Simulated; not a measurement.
# LiPH2 (triplet): correlated methods under varied settings at distance P1–H3 = 2.255 Å

What do other methods and options give for LiPH2 (triplet) at this geometry, and how long do they take?

Method: the settings change from run to run; program: unnamed code, Gaussian basis.

50 further runs of the same task are left out: 33 for a known fault of the program, 10 that didn't finish, 7 set aside as unsound or not needed.

## (1) What is computed

The geometry derives from a PBE0/def2-TZVP stationary point (not a proven minimum). One bond is set to the value named and the two fragments are kept rigid.

4 atoms, charge 0, spin multiplicity 3.

Atoms are counted from 1 here; the program's logs count them from 0.

Bond lengths: P1–H4 1.420 Å.

## (2) MRCISD+Q(8,5)/def2-SVP

Input file in.yaml:

```yaml
crystal:
  periodic: [false, false, false]
  atoms:
    - {symbol: P, position_ang: [0.000000, 0.020368, 0.469320]}
    - {symbol: Li, position_ang: [0.000000, -0.008061, -2.597084]}
    - {symbol: H, position_ang: [0.000000, 0.772619, 2.595148]}
    - {symbol: H, position_ang: [0.000000, -1.342998, 0.867115]}
basis:
  gaussian: {orbitals: def2-SVP}
magnetization: {spin_polarized: false, initial_magnetization: 2}
correlation: {method: fic_mrcisd_q, electrons: outside_noble_gas, active_space: {window: {electrons: 8, orbitals: 5}}}
```

Command:

```console
> dft run in.yaml --threads 1 --pin off --events-out ev --progress --plain --max-ram 2393MiB
```

Output, shortened:

```text
Functional definition: HF
  name "HF"
  cite "Fock, Z. Phys. 61, 126 (1930) doi:10.1007/BF01340294"
  parent pbe
[...]
391 factors; integrals over basis functions are off by at most 1.3e-3 eV
[...]
mean field -9499.41810440 eV, -349.0971763998 hartree, gradient 2.3e-6 eV, S^2 2.000000; 8 other end points of the search recorded, 0 dependent functions left out
reference -9499.41810440 eV, -349.0971763998 hartree; 11, 9 occupied and 26, 28 virtual orbitals, 391 factors
state -9499.41810440 eV, -349.0971763998 hartree
contracted CI cycle   1: correlation 0.00000000 eV, 0.0000000000 hartree, residual 1.37e1 eV
contracted CI cycle   2: correlation -3.45569831 eV, -0.1269945705 hartree, residual 2.49e0 eV
contracted CI cycle   3: correlation -3.61135534 eV, -0.1327148608 hartree, residual 7.06e-1 eV
contracted CI cycle   4: correlation -3.62690163 eV, -0.1332861765 hartree, residual 2.55e-1 eV
contracted CI cycle   5: correlation -3.62879450 eV, -0.1333557383 hartree, residual 1.01e-1 eV
contracted CI cycle   6: correlation -3.62908500 eV, -0.1333664140 hartree, residual 3.68e-2 eV
contracted CI cycle   7: correlation -3.62912253 eV, -0.1333677931 hartree, residual 1.30e-2 eV
contracted CI cycle   8: correlation -3.62912697 eV, -0.1333679562 hartree, residual 3.97e-3 eV
contracted CI cycle   9: correlation -3.62912736 eV, -0.1333679705 hartree, residual 1.23e-3 eV
contracted CI cycle  10: correlation -3.62912739 eV, -0.1333679718 hartree, residual 3.67e-4 eV
contracted CI cycle  11: correlation -3.62912740 eV, -0.1333679719 hartree, residual 1.12e-4 eV
state -9499.41810440 eV, -349.0971763998 hartree; corrected -9503.41528058 eV, -349.2440699151 hartree
Total energy: -9503.41528058 eV, -349.2440699151 hartree
```

It took 1.1 s on 1 thread of Arm Neoverse V1, shared host.

From the report: 8 determinants; active occupations 2.00, 2.00, 2.00, 1.00, 1.00.

## (3) BCCD(T)/6-31G

Input file in.yaml:

```yaml
crystal:
  periodic: [false, false, false]
  atoms:
    - {symbol: P, position_ang: [0.000000, 0.020368, 0.469320]}
    - {symbol: Li, position_ang: [0.000000, -0.008061, -2.597084]}
    - {symbol: H, position_ang: [0.000000, 0.772619, 2.595148]}
    - {symbol: H, position_ang: [0.000000, -1.342998, 0.867115]}
basis:
  gaussian: {orbitals: 6-31G}
magnetization: {spin_polarized: true, initial_magnetization: 2}
hamiltonian: {xc: {name: r2SCAN}}
correlation: {method: bccd_t, electrons: outside_noble_gas}
```

Same command.

Output, shortened:

```text
Functional definition: r2SCAN
  name "r2SCAN"
  cite "Furness, Kaplan, Ning, Perdew & Sun, J. Phys. Chem. Lett. 11, 8208 (2020) doi:10.1021/acs.jpclett.0c02405"
  cite "Furness, Kaplan, Ning, Perdew & Sun, J. Phys. Chem. Lett. 11, 9248 (2020) doi:10.1021/acs.jpclett.0c03077"
  parent r2scan
[...]
330 factors; integrals over basis functions are off by at most 2.5e-4 eV
[...]
mean field -9520.17889255 eV, -349.8601212922 hartree, gradient 7.1e-7 eV, S^2 2.041687; 3 other end points of the search recorded, 0 dependent functions left out
6 core orbitals not correlated: weight in the atoms' cores, before any rotation towards them, 1.000 or more for the frozen orbitals, at most 0.000 for the correlated occupied ones
reference -9501.19663213 eV, -349.1625360883 hartree; 5, 3 occupied and 15, 17 virtual orbitals, 330 factors
second order -1.59922576 eV of doubles, -0.14756644 eV of singles
cycle   1  -2.06957756 eV  change   -3.7e-1 eV  update   7.2e-2
[...]
cycle  18  -2.43268067 eV  change   -4.1e-7 eV  update   6.0e-6
perturbative correction -0.05843934 eV, -0.0021476061 hartree
WARN: these amplitudes may be one of several solutions (largest doubles amplitude 0.13, level shift 0.51 eV)
Total energy: -9503.68775214 eV, -349.2540830601 hartree
```

Run time: 5 s. Hardware: 1 thread of Arm Neoverse V1, shared host.

From the report: ⟨S²⟩ of the determinant 2.042 (pure triplet: 2.00); correlation -2.4911 eV; largest double amplitude 0.13. The report flags that the cluster equations may have other roots.

## (4) CASCI(4,4)/6-31G

Changes to in.yaml since step 3:

```diff
@@ -9,4 +9,4 @@
   gaussian: {orbitals: 6-31G}
-magnetization: {spin_polarized: true, initial_magnetization: 2}
-hamiltonian: {xc: {name: r2SCAN}}
-correlation: {method: bccd_t, electrons: outside_noble_gas}
+magnetization: {spin_polarized: false, initial_magnetization: 2}
+correlation: {active_space: {window: {electrons: 4, orbitals: 4}, fixed_orbitals: true}}
+accuracy: high
```

Same command.

Output, shortened:

```text
Functional definition: HF
  name "HF"
  cite "Fock, Z. Phys. 61, 126 (1930) doi:10.1007/BF01340294"
  parent pbe
[...]
563 factors; integrals over basis functions are off by at most 2.9e-9 eV
[...]
mean field -9501.38457203 eV, -349.1694427524 hartree, gradient 3.8e-8 eV, S^2 2.000000; 11 other end points of the search recorded, 0 dependent functions left out
reference -9501.38457203 eV, -349.1694427524 hartree; 11, 9 occupied and 15, 17 virtual orbitals, 563 factors
state -9501.49801933 eV, -349.1736118638 hartree
Total energy: -9501.49801933 eV, -349.1736118638 hartree
```

Wall time 0.78 s (1 thread of Arm Neoverse V1, shared host).

From the report: 18 determinants; active occupations 1.94, 1.00, 1.00, 0.05.

## (5) CASCI(2,8)/6-31G

Changes to in.yaml since step 4:

```diff
@@ -10,3 +10,3 @@
 magnetization: {spin_polarized: false, initial_magnetization: 2}
-correlation: {active_space: {window: {electrons: 4, orbitals: 4}, fixed_orbitals: true}}
-accuracy: high
+correlation: {active_space: {window: {electrons: 2, orbitals: 8}, fixed_orbitals: true, states: [{multiplicity: 3, weights: [0.5, 1, 1]}]}}
+output: {forces: true}
```

The command is unchanged.

Output, shortened:

```text
Functional definition: HF
  name "HF"
  cite "Fock, Z. Phys. 61, 126 (1930) doi:10.1007/BF01340294"
  parent pbe
[...]
535 factors; integrals over basis functions are off by at most 2.1e-7 eV
[...]
mean field -9501.38457203 eV, -349.1694427523 hartree, gradient 3.0e-6 eV, S^2 2.000000; 11 other end points of the search recorded, 0 dependent functions left out
reference -9501.38457203 eV, -349.1694427523 hartree; 11, 9 occupied and 15, 17 virtual orbitals, 535 factors
state -9501.38537417 eV, -349.1694722305 hartree
state -9497.57515321 eV, -349.0294491927 hartree
state -9496.10022611 eV, -348.9752466216 hartree
[...]
Total energy: -9497.74722656 eV, -349.0357727718 hartree
Atom 0 at     0.000000     0.020368     0.469320 Å, force     0.000000     0.858627     1.844893 eV/Å
Atom 1 at     0.000000    -0.008061    -2.597084 Å, force    -0.000000     0.140141     0.495345 eV/Å
Atom 2 at     0.000000     0.772619     2.595148 Å, force    -0.000000    -0.744033    -2.500105 eV/Å
Atom 3 at     0.000000    -1.342998     0.867115 Å, force    -0.000000    -0.254735     0.159867 eV/Å
Dipole moment:    -0.000000    -0.290224    -0.340863 e Å
```

It took 0.9 s on 1 thread of Arm Neoverse V1, shared host.

From the report: 24 determinants; active occupations (of the averaged states) 0.78, 0.61, 0.59, 0.01, 0.01, 0.00, 0.00, 0.00.

## (6) HF/6-31G

Input file in.yaml:

```yaml
crystal:
  periodic: [false, false, false]
  atoms:
    - {symbol: P, position_ang: [0.000000, 0.020368, 0.469320]}
    - {symbol: Li, position_ang: [0.000000, -0.008061, -2.597084]}
    - {symbol: H, position_ang: [0.000000, 0.772619, 2.595148]}
    - {symbol: H, position_ang: [0.000000, -1.342998, 0.867115]}
basis:
  gaussian: {orbitals: 6-31G}
magnetization: {spin_polarized: true, initial_magnetization: 2}
hamiltonian: {xc: hf}
scf: {lower_state_search: off}
output: {orbitals: {seedname: orbitals}}
```

The command is unchanged.

Output:

```text
Functional definition: HF
  name "HF"
  cite "Fock, Z. Phys. 61, 126 (1930) doi:10.1007/BF01340294"
  parent pbe
  exchange = exact_x
  correlation = 0
these checks for a lower state are left out or cut short: stability, starts, cluster_reference, orbital_swaps, neighbouring_geometries, increment
330 factors; integrals over basis functions are off by at most 2.5e-4 eV
mean field evaluation 1: about -9500.4569 eV, gradient 6.3e0 eV
mean field evaluation 2: about -9500.5036 eV, gradient 6.3e0 eV
mean field evaluation 4: about -9501.3457 eV, gradient 1.8e0 eV
mean field evaluation 8: about -9501.5735 eV, gradient 2.3e-1 eV
mean field evaluation 16: about -9501.5850 eV, gradient 2.5e-6 eV
mean field -9501.58498761 eV, -349.1768078890 hartree, gradient 3.1e-6 eV, S^2 2.230575; 0 other end points of the search recorded, 0 dependent functions left out
reference -9501.58498761 eV, -349.1768078890 hartree; 11, 9 occupied and 15, 17 virtual orbitals, 330 factors
Total energy: -9501.58498761 eV, -349.1768078890 hartree
Checks for a lower state left out: stability, starts, cluster_reference, orbital_swaps, neighbouring_geometries, increment
```

Wall time 0.15 s (1 thread of Arm Neoverse V1, shared host).

From the report: ⟨S²⟩ of the determinant 2.231 (pure triplet: 2.00).

## (7) MP2 on UHF/6-31G

Changes to in.yaml since step 6:

```diff
@@ -8,6 +8,6 @@
 basis:
-  gaussian: {orbitals: 6-31G}
+  gaussian: {orbitals: 6-31G, point_charges: [{charge: -1.00, position_ang: [4.348, 0.055, -0.955]}]}
 magnetization: {spin_polarized: true, initial_magnetization: 2}
-hamiltonian: {xc: hf}
-scf: {lower_state_search: off}
-output: {orbitals: {seedname: orbitals}}
+correlation: {method: mp2, electrons: valence}
+scf: {lower_state_search: light}
+output: {forces: true}
```

Launched as before.

Output, shortened:

```text
Functional definition: HF
  name "HF"
  cite "Fock, Z. Phys. 61, 126 (1930) doi:10.1007/BF01340294"
  parent pbe
[...]
330 factors; integrals over basis functions are off by at most 2.5e-4 eV
[...]
mean field -9501.92585767 eV, -349.1893346327 hartree, gradient 8.8e-6 eV, S^2 2.671553; 12 other end points of the search recorded, 0 dependent functions left out
5 core orbitals not correlated: weight in the atoms' cores, before any rotation towards them, 1.000 or more for the frozen orbitals, at most 0.000 for the correlated occupied ones
reference -9501.92585767 eV, -349.1893346327 hartree; 6, 4 occupied and 15, 17 virtual orbitals, 330 factors
second order -0.99653537 eV of doubles, -0.00000000 eV of singles
[...]
Total energy: -9502.92239304 eV, -349.2259566322 hartree
Atom 0 at     0.000000     0.020368     0.469320 Å, force     0.016314     1.176964     1.150932 eV/Å
Atom 1 at     0.000000    -0.008061    -2.597084 Å, force     0.128261     0.054911    -0.099637 eV/Å
Atom 2 at     0.000000     0.772619     2.595148 Å, force     0.004820    -0.547598    -1.410410 eV/Å
Atom 3 at     0.000000    -1.342998     0.867115 Å, force     0.064177    -0.662448     0.371382 eV/Å
Dipole moment:     0.715684    -0.059489     0.674246 e Å
```

Run time: 0.54 s. Hardware: 1 thread of Arm Neoverse V1, shared host.

From the report: ⟨S²⟩ of the determinant 2.672 (pure triplet: 2.00). The determinant is far from a pure spin state, so its energy mixes those of several spin states (harmless only where they are near-degenerate, as at dissociation).

## (8) BCCD(T) on ROHF/def2-SVP

Input file in.yaml:

```yaml
crystal:
  periodic: [false, false, false]
  atoms:
    - {symbol: P, position_ang: [0.000000, 0.020368, 0.469320]}
    - {symbol: Li, position_ang: [0.000000, -0.008061, -2.597084]}
    - {symbol: H, position_ang: [0.000000, 0.772619, 2.595148]}
    - {symbol: H, position_ang: [0.000000, -1.342998, 0.867115]}
basis:
  gaussian: {orbitals: def2-SVP}
magnetization: {spin_polarized: false, initial_magnetization: 2}
correlation: {method: bccd_t, electrons: outside_noble_gas}
```

The command is unchanged.

Output, shortened:

```text
Functional definition: HF
  name "HF"
  cite "Fock, Z. Phys. 61, 126 (1930) doi:10.1007/BF01340294"
  parent pbe
[...]
391 factors; integrals over basis functions are off by at most 1.3e-3 eV
[...]
mean field -9499.41810440 eV, -349.0971763998 hartree, gradient 2.3e-6 eV, S^2 2.000000; 13 other end points of the search recorded, 0 dependent functions left out
[...]
determinant -9499.41810440 eV, -349.0971763998 hartree, with singles and doubles -9503.38057533 eV, -349.2427945206 hartree
determinant -9498.03580527 eV, -349.0463778437 hartree, with singles and doubles -9501.60946659 eV, -349.1777074749 hartree
determinant -9498.01869089 eV, -349.0457489018 hartree, with singles and doubles -9502.39217022 eV, -349.2064713029 hartree
determinant -9497.12145899 eV, -349.0127762376 hartree, with singles and doubles -9500.69272257 eV, -349.1440177536 hartree
determinant -9496.77885188 eV, -349.0001856586 hartree, with singles and doubles -9501.09419418 eV, -349.1587715632 hartree
determinant -9496.75498138 eV, -348.9993084338 hartree, with singles and doubles -9501.06084493 eV, -349.1575460009 hartree
6 core orbitals not correlated: weight in the atoms' cores, before any rotation towards them, 1.000 or more for the frozen orbitals, at most 0.000 for the correlated occupied ones
reference -9499.41810440 eV, -349.0971763998 hartree; 5, 3 occupied and 26, 28 virtual orbitals, 391 factors
second order -3.03873578 eV of doubles, -0.12157733 eV of singles
cycle   1  -4.02424528 eV  change   -6.2e-2 eV  update   4.2e-2
[...]
cycle  20  -4.02770075 eV  change    5.6e-7 eV  update   1.7e-6
perturbative correction -0.15806362 eV, -0.0058087308 hartree
Total energy: -9503.60386877 eV, -349.2510004032 hartree
```

Wall time 4.5 s (1 thread of Arm Neoverse V1, shared host).

From the report: correlation -4.1858 eV; largest double amplitude 0.14.

## (9) CASSCF(4,4)/6-31G*

Changes to in.yaml since step 8:

```diff
@@ -8,4 +8,7 @@
 basis:
-  gaussian: {orbitals: def2-SVP}
+  gaussian: {orbitals: "6-31G*"}
 magnetization: {spin_polarized: false, initial_magnetization: 2}
-correlation: {method: bccd_t, electrons: outside_noble_gas}
+hamiltonian: {pseudopotentials: {relativity: scalar}}
+correlation: {active_space: {window: {electrons: 4, orbitals: 4}}}
+accuracy: high
+output: {forces: true}
```

Launched as before.

Output, shortened:

```text
Functional definition: HF
  name "HF"
  cite "Fock, Z. Phys. 61, 126 (1930) doi:10.1007/BF01340294"
  parent pbe
[...]
714 factors; integrals over basis functions are off by at most 4.1e-9 eV
[...]
mean field -9521.83095979 eV, -349.9208336436 hartree, gradient 1.2e-8 eV, S^2 2.000000; 11 other end points of the search recorded, 0 dependent functions left out
reference -9521.83095979 eV, -349.9208336436 hartree; 11, 9 occupied and 27, 29 virtual orbitals, 714 factors
state -9522.74753481 eV, -349.9545171542 hartree
[...]
Total energy: -9522.74753481 eV, -349.9545171542 hartree
Relativity: scalar
Atom 0 at     0.000000     0.020368     0.469320 Å, force    -0.000000     0.395169     1.747134 eV/Å
Atom 1 at     0.000000    -0.008061    -2.597084 Å, force    -0.000000    -0.022701     0.019540 eV/Å
Atom 2 at     0.000000     0.772619     2.595148 Å, force    -0.000000    -0.679135    -1.730081 eV/Å
Atom 3 at     0.000000    -1.342998     0.867115 Å, force     0.000000     0.306668    -0.036593 eV/Å
Dipole moment:    -0.000000     0.033980    -0.007548 e Å
```

It took 2.1 s on 1 thread of Arm Neoverse V1, shared host.

From the report: 36 determinants; active occupations 1.80, 1.01, 1.00, 0.20.

## (10) BCCD/6-31G

Changes to in.yaml since step 9:

```diff
@@ -8,7 +8,6 @@
 basis:
-  gaussian: {orbitals: "6-31G*"}
+  gaussian: {orbitals: 6-31G}
 magnetization: {spin_polarized: false, initial_magnetization: 2}
-hamiltonian: {pseudopotentials: {relativity: scalar}}
-correlation: {active_space: {window: {electrons: 4, orbitals: 4}}}
-accuracy: high
+hamiltonian: {xc: {name: PBE0}}
+correlation: {method: bccd, electrons: all, diis_vectors: 1}
 output: {forces: true}
```

The command is unchanged.

Output, shortened:

```text
Functional definition: PBE0
  name "PBE0"
  cite "Adamo & Barone, J. Chem. Phys. 110, 6158 (1999) doi:10.1063/1.478522"
  cite "Perdew, Burke & Ernzerhof, Phys. Rev. Lett. 77, 3865 (1996) doi:10.1103/PhysRevLett.77.3865"
  parent pbe
[...]
330 factors; integrals over basis functions are off by at most 2.5e-4 eV
[...]
mean field -9516.66976583 eV, -349.7311632638 hartree, gradient 7.2e-6 eV, S^2 2.000000; 4 other end points of the search recorded, 0 dependent functions left out
[...]
reference -9500.89796653 eV, -349.1515603301 hartree; 11, 9 occupied and 15, 17 virtual orbitals, 330 factors
second order -1.90434265 eV of doubles, -0.24408663 eV of singles
cycle   1  -2.47690278 eV  change   -4.8e-1 eV  update   8.6e-2
[...]
cycle  65  -2.86818147 eV  change   -4.9e-8 eV  update   2.7e-7
WARN: these amplitudes may be one of several solutions (largest doubles amplitude 0.13, level shift 1.43 eV)
[...]
Total energy: -9503.76614801 eV, -349.2569640551 hartree
Atom 0 at     0.000000     0.020368     0.469320 Å, force     0.000000     1.551037     0.742938 eV/Å
Atom 1 at     0.000000    -0.008061    -2.597084 Å, force    -0.000000    -0.032829     0.358279 eV/Å
Atom 2 at     0.000000     0.772619     2.595148 Å, force     0.000000    -0.556812    -1.397530 eV/Å
Atom 3 at     0.000000    -1.342998     0.867115 Å, force    -0.000000    -0.961396     0.296313 eV/Å
Dipole moment:     0.000000    -0.005391    -0.539975 e Å
```

Run time: 8.5 s. Hardware: 1 thread of Arm Neoverse V1, shared host.

From the report: correlation -2.8682 eV; largest double amplitude 0.13. The report flags that the cluster equations may have other roots.

## (11) All runs side by side

Where basis and cores are those of an earlier FCI/6-31G run (-9503.7478 eV), and the state is the same kind, the miss against it is given. † marks a result that the program doubts.

```csv
level,correlated,functions,energy (eV),from FCI (meV),time
"MRCISD+Q(8,5)/def2-SVP",outside noble gas,37,-9503.4153,,1.1 s
BCCD(T)/6-31G (on r2SCAN orbitals) †,outside noble gas,26,-9503.6878,60.1,5 s
"CASCI(4,4)/6-31G",,26,-9501.4980,2249.8,0.78 s
"CASCI(2,8)/6-31G (mean of several states)",,26,-9497.7472,,0.9 s
HF/6-31G,,26,-9501.5850,2162.8,0.15 s
MP2 on UHF/6-31G (beside a point charge),valence,26,-9502.9224,,0.54 s
BCCD(T) on ROHF/def2-SVP,outside noble gas,37,-9503.6039,,4.5 s
"CASSCF(4,4)/6-31G* (relativity set)",,38,-9522.7475,,2.1 s
BCCD/6-31G (on PBE0 orbitals) †,all,26,-9503.7661,,8.5 s
```

## (12) Results

```
quantity                                   value
    runs                                       9
quickest                        HF/6-31G, 0.15 s
 slowest  BCCD/6-31G (on PBE0 orbitals) †, 8.5 s
```

**Reading.** Total energies in different bases, with other cores or another treatment of relativity can't be set against each other. BCCD/6-31G (on PBE0 orbitals) † took 57 times as long as HF/6-31G; the jobs differ in more than the method. Hartree-Fock, CASSCF and CASCI lack dynamic correlation by design. Cores frozen from Kohn-Sham orbitals shift the total energy.
